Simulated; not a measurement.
# BH₃O (triplet): correlated methods under varied settings at distance B1–H4 along a hydrogen transfer = 1.431 Å

What do other methods and options give for BH₃O (triplet) at this geometry, and how long do they take?

Computed with an electronic-structure code, Gaussian basis. Level: the settings change from run to run.

17 further runs of the same task are left out: 9 for a known fault of the program, 2 for a mislabelled method, 5 that didn't finish, 1 set aside as unsound or not needed.

**1. What is computed**

The geometry derives from fragments relaxed apart (PBE0/def2-TZVP) and kept rigid, so it is no stationary point. A hydrogen atom is moved between rigid fragments.

5 atoms, charge 0, spin multiplicity 3.

Atoms are counted from 1 here; the program's logs count them from 0.

Bond lengths: B1–H2 1.193 Å, B1–H3 1.193 Å, B1–H4 1.431 Å, H4–O5 1.085 Å. Angles: H2–B1–H3 120.0°, H2–B1–H4 120.0°, H3–B1–H4 120.0°, B1–H4–O5 180.0°.

**2. CCSD(T) on UHF/cc-pVDZ**

Input file in.yaml:

```yaml
crystal:
  periodic: [false, false, false]
  atoms:
    - {symbol: B, position_ang: [-1.357297, 0.000000, 0.000000]}
    - {symbol: H, position_ang: [-1.954031, 1.033571, 0.000000]}
    - {symbol: H, position_ang: [-1.954031, -1.033571, 0.000000]}
    - {symbol: H, position_ang: [0.073703, 0.000000, 0.000000]}
    - {symbol: O, position_ang: [1.158703, 0.000000, 0.000000]}
basis:
  gaussian: {orbitals: cc-pVDZ}
magnetization: {spin_polarized: true, initial_magnetization: 2}
correlation: {method: ccsd_t, electrons: outside_noble_gas}
scf: {lower_state_search: off}
```

Run with:

```console
$ dft run in.yaml --threads 1 --pin off --events-out ev --progress --plain --max-ram 2393MiB
```

The program printed, cut to the lines that bear on the results:

```text
Functional definition: HF
  name "HF"
  cite "Fock, Z. Phys. 61, 126 (1930) doi:10.1007/BF01340294"
  parent pbe
[...]
388 factors; integrals over basis functions are off by at most 1.2e-3 eV
[...]
mean field -2751.72244587 eV, -101.1239347014 hartree, gradient 1.8e-6 eV, S^2 2.028791; 0 other end points of the search recorded, 0 dependent functions left out
2 core orbitals not correlated: weight in the atoms' cores, before any rotation towards them, 1.000 or more for the frozen orbitals, at most 0.000 for the correlated occupied ones
reference -2751.72244587 eV, -101.1239347014 hartree; 7, 5 occupied and 34, 36 virtual orbitals, 388 factors
second order -6.12457001 eV of doubles, -0.00000000 eV of singles
cycle   1  -6.81254345 eV  change   -6.9e-1 eV  update   6.3e-2
[...]
cycle  11  -7.11671008 eV  change    1.1e-6 eV  update   1.3e-5
perturbative correction -0.11931150 eV, -0.0043846166 hartree
Total energy: -2758.95846745 eV, -101.3898535896 hartree
Checks for a lower state left out: stability, starts, cluster_reference, orbital_swaps, neighbouring_geometries, increment
```

Wall time 0.69 s (1 thread of Arm Neoverse V2, shared host).

From the report: ⟨S²⟩ of the determinant 2.029 (pure triplet: 2.00); correlation -7.2360 eV; T1 0.015; largest double amplitude 0.05.

**3. CISDTQ/STO-3G**

in.yaml: that of step 2 with these lines changed.

```diff
@@ -9,5 +9,4 @@
 basis:
-  gaussian: {orbitals: cc-pVDZ}
-magnetization: {spin_polarized: true, initial_magnetization: 2}
-correlation: {method: ccsd_t, electrons: outside_noble_gas}
-scf: {lower_state_search: off}
+  gaussian: {orbitals: STO-3G}
+magnetization: {spin_polarized: false, initial_magnetization: 2}
+correlation: {active_space: {ras: {orbitals: [7, 2, 4], electrons: 16, max_holes: 4, max_particles: 4}, fixed_orbitals: true}}
```

Same command.

The program printed:

```text
Functional definition: HF
  name "HF"
  cite "Fock, Z. Phys. 61, 126 (1930) doi:10.1007/BF01340294"
  parent pbe
  exchange = exact_x
  correlation = 0
170 factors; integrals over basis functions are off by at most 3.9e-5 eV
mean field evaluation 1: about -2712.7361 eV, gradient 1.5e1 eV
mean field evaluation 2: about -2712.7760 eV, gradient 1.5e1 eV
mean field evaluation 4: about -2714.7366 eV, gradient 1.4e0 eV
mean field evaluation 8: about -2714.7724 eV, gradient 2.0e-1 eV
mean field evaluation 16: about -2714.7504 eV, gradient 2.5e-6 eV
mean field evaluation 32: about -2714.7525 eV, gradient 2.1e-2 eV
mean field evaluation 64: about -2714.7741 eV, gradient 1.4e-2 eV
mean field evaluation 96: about -2714.6943 eV, gradient 1.2e0 eV
mean field -2714.77419259 eV, -99.7661114375 hartree, gradient 5.4e-6 eV, S^2 2.000000; 14 other end points of the search recorded, 0 dependent functions left out
reference -2714.77419259 eV, -99.7661114375 hartree; 9, 7 occupied and 4, 6 virtual orbitals, 170 factors
state -2716.89791668 eV, -99.8441568584 hartree
Total energy: -2716.89791668 eV, -99.8441568584 hartree
```

Wall time 1.5 s (1 thread of Arm Neoverse V2, shared host).

From the report: 77,818 determinants.

**4. MP2 on ROHF/def2-mTZVP**

in.yaml: that of step 3 with these lines changed.

```diff
@@ -9,4 +9,5 @@
 basis:
-  gaussian: {orbitals: STO-3G}
+  gaussian: {orbitals: def2-mTZVP}
 magnetization: {spin_polarized: false, initial_magnetization: 2}
-correlation: {active_space: {ras: {orbitals: [7, 2, 4], electrons: 16, max_holes: 4, max_particles: 4}, fixed_orbitals: true}}
+hamiltonian: {pseudopotentials: {relativity: none}}
+correlation: {method: mp2, electrons: valence}
```

Same command.

The program printed, cut to the lines that bear on the results:

```text
Functional definition: HF
  name "HF"
  cite "Fock, Z. Phys. 61, 126 (1930) doi:10.1007/BF01340294"
  parent pbe
[...]
494 factors; integrals over basis functions are off by at most 1.2e-3 eV
[...]
mean field -2752.04437506 eV, -101.1357653808 hartree, gradient 3.2e-6 eV, S^2 2.000000; 13 other end points of the search recorded, 0 dependent functions left out
[...]
2 core orbitals not correlated: weight in the atoms' cores, before any rotation towards them, 1.000 or more for the frozen orbitals, at most 0.000 for the correlated occupied ones
reference -2752.04437506 eV, -101.1357653808 hartree; 7, 5 occupied and 43, 45 virtual orbitals, 494 factors
second order -6.32213716 eV of doubles, -0.19423163 eV of singles
Total energy: -2758.56074386 eV, -101.3752375171 hartree
```

Run time: 1.8 s. Hardware: 1 thread of Arm Neoverse V2, shared host.

**5. MRCISD+Q(relaxed)(4,5)/STO-3G**

in.yaml: that of step 4 with these lines changed.

```diff
@@ -9,5 +9,4 @@
 basis:
-  gaussian: {orbitals: def2-mTZVP}
+  gaussian: {orbitals: STO-3G}
 magnetization: {spin_polarized: false, initial_magnetization: 2}
-hamiltonian: {pseudopotentials: {relativity: none}}
-correlation: {method: mp2, electrons: valence}
+correlation: {method: fic_mrcisd_q_relaxed, electrons: valence, active_space: {window: {electrons: 4, orbitals: 5}, states: [{multiplicity: 3, weights: [0.5, 1]}]}}
```

Same command.

The program printed:

```text
Functional definition: HF
  name "HF"
  cite "Fock, Z. Phys. 61, 126 (1930) doi:10.1007/BF01340294"
  parent pbe
  exchange = exact_x
  correlation = 0
197 factors; integrals over basis functions are off by at most 6.2e-8 eV
mean field evaluation 1: about -2712.7361 eV, gradient 1.5e1 eV
mean field evaluation 2: about -2712.7761 eV, gradient 1.5e1 eV
mean field evaluation 4: about -2714.7366 eV, gradient 1.4e0 eV
mean field evaluation 8: about -2714.7725 eV, gradient 2.0e-1 eV
mean field evaluation 16: about -2714.7505 eV, gradient 2.4e-6 eV
mean field evaluation 32: about -2714.7526 eV, gradient 2.1e-2 eV
mean field evaluation 64: about -2714.7742 eV, gradient 1.4e-2 eV
mean field evaluation 96: about -2714.6944 eV, gradient 1.2e0 eV
mean field -2714.77427054 eV, -99.7661143021 hartree, gradient 5.4e-6 eV, S^2 2.000000; 14 other end points of the search recorded, 0 dependent functions left out
reference -2714.77427054 eV, -99.7661143021 hartree; 9, 7 occupied and 4, 6 virtual orbitals, 197 factors
state -2714.79148149 eV, -99.7667467931 hartree
state -2714.76355429 eV, -99.7657204873 hartree
contracted CI cycle   1: correlation 0.00000000 eV, 0.0000000000 hartree, residual 9.37e0 eV
contracted CI cycle   2: correlation -1.92075998 eV, -0.0705866275 hartree, residual 2.09e0 eV
contracted CI cycle   3: correlation -2.00758884 eV, -0.0737775289 hartree, residual 5.60e-1 eV
contracted CI cycle   4: correlation -2.01340835 eV, -0.0739913921 hartree, residual 2.11e-1 eV
contracted CI cycle   5: correlation -2.01435637 eV, -0.0740262310 hartree, residual 8.11e-2 eV
contracted CI cycle   6: correlation -2.01452672 eV, -0.0740324914 hartree, residual 3.18e-2 eV
contracted CI cycle   7: correlation -2.01454949 eV, -0.0740333282 hartree, residual 1.23e-2 eV
contracted CI cycle   8: correlation -2.01455285 eV, -0.0740334516 hartree, residual 4.45e-3 eV
contracted CI cycle   9: correlation -2.01455331 eV, -0.0740334685 hartree, residual 1.97e-3 eV
contracted CI cycle  10: correlation -2.01455341 eV, -0.0740334723 hartree, residual 8.52e-4 eV
state -2714.79148149 eV, -99.7667467931 hartree; corrected -2716.90704727 eV, -99.8444924015 hartree
contracted CI cycle   1: correlation 0.00000000 eV, 0.0000000000 hartree, residual 9.37e0 eV
contracted CI cycle   2: correlation -1.91834435 eV, -0.0704978547 hartree, residual 2.08e0 eV
contracted CI cycle   3: correlation -2.00428170 eV, -0.0736559940 hartree, residual 5.19e-1 eV
contracted CI cycle   4: correlation -2.00956087 eV, -0.0738500000 hartree, residual 1.80e-1 eV
contracted CI cycle   5: correlation -2.01019817 eV, -0.0738734203 hartree, residual 7.25e-2 eV
contracted CI cycle   6: correlation -2.01032042 eV, -0.0738779128 hartree, residual 2.82e-2 eV
contracted CI cycle   7: correlation -2.01033709 eV, -0.0738785255 hartree, residual 1.07e-2 eV
contracted CI cycle   8: correlation -2.01033938 eV, -0.0738786095 hartree, residual 3.19e-3 eV
contracted CI cycle   9: correlation -2.01033958 eV, -0.0738786170 hartree, residual 1.19e-3 eV
state -2714.76355429 eV, -99.7657204873 hartree; corrected -2716.87407200 eV, -99.8432805828 hartree
state -2714.88148091 eV, -99.7700542108 hartree
state -2712.84643379 eV, -99.6952676083 hartree
contracted CI cycle   1: correlation -0.00000000 eV, -0.0000000000 hartree, residual 8.32e0 eV
contracted CI cycle   2: correlation -1.78400878 eV, -0.0655611132 hartree, residual 1.88e0 eV
contracted CI cycle   3: correlation -1.91399646 eV, -0.0703380727 hartree, residual 8.08e-1 eV
contracted CI cycle   4: correlation -1.93359569 eV, -0.0710583310 hartree, residual 3.05e-1 eV
contracted CI cycle   5: correlation -1.93587874 eV, -0.0711422314 hartree, residual 8.10e-2 eV
contracted CI cycle   6: correlation -1.93604114 eV, -0.0711481995 hartree, residual 2.41e-2 eV
contracted CI cycle   7: correlation -1.93605469 eV, -0.0711486976 hartree, residual 6.64e-3 eV
contracted CI cycle   8: correlation -1.93605592 eV, -0.0711487429 hartree, residual 2.64e-3 eV
contracted CI cycle   9: correlation -1.93605613 eV, -0.0711487505 hartree, residual 1.49e-3 eV
state -2714.88148091 eV, -99.7700542108 hartree; corrected -2716.99639928 eV, -99.8477760272 hartree
contracted CI cycle   1: correlation 0.00000000 eV, 0.0000000000 hartree, residual 8.52e0 eV
contracted CI cycle   2: correlation -1.67281360 eV, -0.0614747658 hartree, residual 2.15e0 eV
contracted CI cycle   3: correlation -1.79452289 eV, -0.0659474998 hartree, residual 8.45e-1 eV
contracted CI cycle   4: correlation -1.81319451 eV, -0.0666336692 hartree, residual 3.09e-1 eV
contracted CI cycle   5: correlation -1.81559564 eV, -0.0667219092 hartree, residual 1.03e-1 eV
contracted CI cycle   6: correlation -1.81588718 eV, -0.0667326232 hartree, residual 4.85e-2 eV
contracted CI cycle   7: correlation -1.81595196 eV, -0.0667350035 hartree, residual 2.12e-2 eV
contracted CI cycle   8: correlation -1.81596465 eV, -0.0667354700 hartree, residual 9.97e-3 eV
contracted CI cycle   9: correlation -1.81596712 eV, -0.0667355607 hartree, residual 3.82e-3 eV
contracted CI cycle  10: correlation -1.81596771 eV, -0.0667355826 hartree, residual 2.88e-3 eV
contracted CI cycle  11: correlation -1.81596831 eV, -0.0667356045 hartree, residual 3.17e-3 eV
contracted CI cycle  12: correlation -1.81596872 eV, -0.0667356195 hartree, residual 1.91e-3 eV
contracted CI cycle  13: correlation -1.81596884 eV, -0.0667356241 hartree, residual 1.20e-3 eV
state -2712.84643379 eV, -99.6952676083 hartree; corrected -2714.76967936 eV, -99.7659455794 hartree
state -2714.79148149 eV, -99.7667467931 hartree; corrected -2716.90704727 eV, -99.8444924015 hartree
state -2714.76355429 eV, -99.7657204873 hartree; corrected -2716.87407200 eV, -99.8432805828 hartree
Total energy: -2716.88506376 eV, -99.8436845223 hartree
```

Wall time 1.4 s (1 thread of Arm Neoverse V2, shared host).

From the report: 24 determinants; active occupations (of the averaged states) 1.67, 1.33, 1.00, 0.00, 0.00.

(Part 1 of 2 ends here.)
